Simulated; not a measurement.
hcp Cd, treated with LDA (plane waves, PAW).

Settings: plane-wave cutoff 520 eV, 24×24×12 k mesh (along the axes of the cell as run), Fermi–Dirac smearing of a width set by the program, scalar-relativistic PAW data made under PBE.

Cell (relaxed at this level):

```
CELL_PARAMETERS angstrom
      2.90299     0.00000     0.00000
     -1.45149     2.51406     0.00000
      0.00000     0.00000     5.49708
ATOMIC_POSITIONS crystal
  Cd 0.66667 0.33333 0.75000
  Cd 0.33333 0.66667 0.25000
```

Q: What does this level give for the elastic constant C66, elastic constant C12, elastic constant C44, elastic constant C11, elastic constant C13 and elastic constant C33?

A: 
- elastic constant C66 = 47.5 GPa
- elastic constant C12 = 57.2 GPa
- elastic constant C44 = 18.5 GPa
- elastic constant C11 = 152 GPa
- elastic constant C13 = 43.7 GPa
- elastic constant C33 = 68.5 GPa

Measured, for comparison: elastic constant C12 39.5 GPa, elastic constant C44 19.9 GPa, elastic constant C11 114 GPa, elastic constant C13 39.9 GPa, elastic constant C33 50.9 GPa (temperature not stated, not corrected to a static lattice; as tabulated in Blaschke (2019), arXiv:1902.02451). Computed (rounded) less measured: elastic constant C12 +45 %, elastic constant C44 -7 %, elastic constant C11 +33 %, elastic constant C13 +10 %, elastic constant C33 +35 %. A static lattice is as a rule a little smaller and stiffer than an uncorrected measurement, which can account for part of this.

Elastic constants are with the ions relaxed.

Static lattice: no zero-point or thermal effects.

Cost on a shared machine: around 28 core-minutes (rough).
